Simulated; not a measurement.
**BSiS (doublet): from a generated start to a stationary point**

Aim: relax a generated start of BSiS (doublet) and see which bonds hold.

Method: UKS PBE0/def2-TZVP; program: unnamed code, Gaussian basis.

## Step 1: The starting structure

3 atoms, charge 0, spin multiplicity 2.

Atoms are counted from 1 here; the program's logs count them from 0.

Bond lengths: B1–Si2 1.836 Å, Si2–S3 2.000 Å. Angles: B1–Si2–S3 164.0°.

Coordinates:

```xyz
3
BSSi
B    -1.8719   -0.0861   -0.0013
Si   -0.0551    0.1772    0.0015
S     1.9270   -0.0911   -0.0002
```

The start was built by rule and, where that kept it together, relaxed with GFN2-xTB. Sticks and bond lists go by distance. 

## Step 2: The run

in.yaml

```yaml
crystal:
  periodic: [false, false, false]
  atoms:
    - {symbol: B, position_ang: [-1.871871, -0.086107, -0.001261]}
    - {symbol: Si, position_ang: [-0.055088, 0.177210, 0.001479]}
    - {symbol: S, position_ang: [1.926959, -0.091102, -0.000218]}
basis:
  gaussian: {orbitals: def2-TZVP}
magnetization: {spin_polarized: true, initial_magnetization: 1}
hamiltonian: {xc: pbe0}
relax: {f_tol: 0.004, max_steps: 80}
```

Started as:

```bash
$ dft run in.yaml --threads 1 --pin off --events-out ev --progress --plain --max-ram 2176MiB
```

The log of the run (excerpt; [...] marks lines left out):

```text
Functional definition: PBE0
  name "PBE0"
  cite "Adamo & Barone, J. Chem. Phys. 110, 6158 (1999) doi:10.1063/1.478522"
  cite "Perdew, Burke & Ernzerhof, Phys. Rev. Lett. 77, 3865 (1996) doi:10.1103/PhysRevLett.77.3865"
  parent pbe
[...]
708 factors; their error is unknown
[...]
mean field -19377.08538070 eV, -712.0947534803 hartree, gradient 7.0e-8 eV, S^2 1.566814; 9 other end points of the search recorded, 0 dependent functions left out
[...]
reference -19377.08540487 eV, -712.0947543689 hartree; 18, 17 occupied and 87, 88 virtual orbitals, 708 factors
relax step   1: F+E_penalty+E_count = -19377.08538070 eV  Δ(F+E_penalty+E_count) = +0.000e0 eV  max|allowed force component| = 3.301e0 eV/Å  Δτ_max = 0.0000 Å  (415 SCF iters, accepted)
[...]
relax step   3: F+E_penalty+E_count = -19377.29659527 eV  Δ(F+E_penalty+E_count) = -7.883e-2 eV  max|allowed force component| = 3.022e-1 eV/Å  Δτ_max = 0.0619 Å  (131 SCF iters, accepted)
[...]
relax step   5: F+E_penalty+E_count = -19377.34673511 eV  Δ(F+E_penalty+E_count) = -1.379e-2 eV  max|allowed force component| = 1.912e-1 eV/Å  Δτ_max = 0.0476 Å  (152 SCF iters, accepted)
[...]
relax step   7: F+E_penalty+E_count = -19377.37516878 eV  Δ(F+E_penalty+E_count) = -6.336e-3 eV  max|allowed force component| = 4.654e-2 eV/Å  Δτ_max = 0.0275 Å  (145 SCF iters, accepted)
[...]
relax step   8: F+E_penalty+E_count = -19377.37536681 eV  Δ(F+E_penalty+E_count) = -1.980e-4 eV  max|allowed force component| = 1.077e-2 eV/Å  Δτ_max = 0.0075 Å  (141 SCF iters, accepted)
[...]
relax step   9: F+E_penalty+E_count = -19377.37538928 eV  Δ(F+E_penalty+E_count) = -2.247e-5 eV  max|allowed force component| = 2.217e-3 eV/Å  Δτ_max = 0.0036 Å  (143 SCF iters, accepted)
708 factors; their error is unknown
[...]
mean field -19377.37538928 eV, -712.1054110993 hartree, gradient 1.3e-5 eV, S^2 1.109879; 7 other end points of the search recorded, 0 dependent functions left out
[...]
reference -19377.37541369 eV, -712.1054119962 hartree; 18, 17 occupied and 87, 88 virtual orbitals, 708 factors
Total energy: -19377.37541369 eV, -712.1054119962 hartree
Atom 0 at    -1.717460    -0.333417    -0.003303 Å, force    -0.000033    -0.000718    -0.000006 eV/Å
Atom 1 at     0.020205     0.669284     0.005651 Å, force    -0.001258     0.002217     0.000018 eV/Å
Atom 2 at     1.697255    -0.335866    -0.002348 Å, force     0.001290    -0.001498    -0.000012 eV/Å
Dipole moment:    -0.265844     0.259763     0.002115 e Å
```

Wall time 2.6 min (1 thread of Arm Neoverse V2, shared host); peak memory 0.29 GiB.

Energy and force along the way:

```csv
step,energy from step 1 (eV),largest force component (eV/Å)
1,0.0000,3.3007
2,-0.1324,1.0922
3,-0.2112,0.3022
4,-0.2476,0.2398
5,-0.2614,0.1912
6,-0.2835,0.4841
7,-0.2898,0.0465
8,-0.2900,0.0108
9,-0.2900,0.0022
```

Bonds that changed most:

```csv
bond,before (Å),after (Å),change (Å)
B1–Si2,1.836,2.006,+0.170
Si2–S3,2.000,1.955,-0.045
```

Mulliken charges at the end point, from the report:

```csv
atom,value (e)
B1,0.02
Si2,0.20
S3,-0.22
```

At the end: Bond lengths: B1–Si2 2.006 Å, Si2–S3 1.955 Å. Angles: B1–Si2–S3 119.1°.

## Step 3: What came out

```
                  quantity           value
                     steps               9
             energy gained        0.290 eV
shift from the start (rms)         0.385 Å
              total energy  -19377.3754 eV
             dipole moment          1.79 D
                      ⟨S²⟩           1.110
```

The bonds of the start are those of the end. B1–Si2 went from 1.836 to 2.006 Å. The determinant is spin-contaminated (excess 0.36). No vibrations were run, so this is a stationary point, not a proven minimum, and this spin need not be the ground state's.
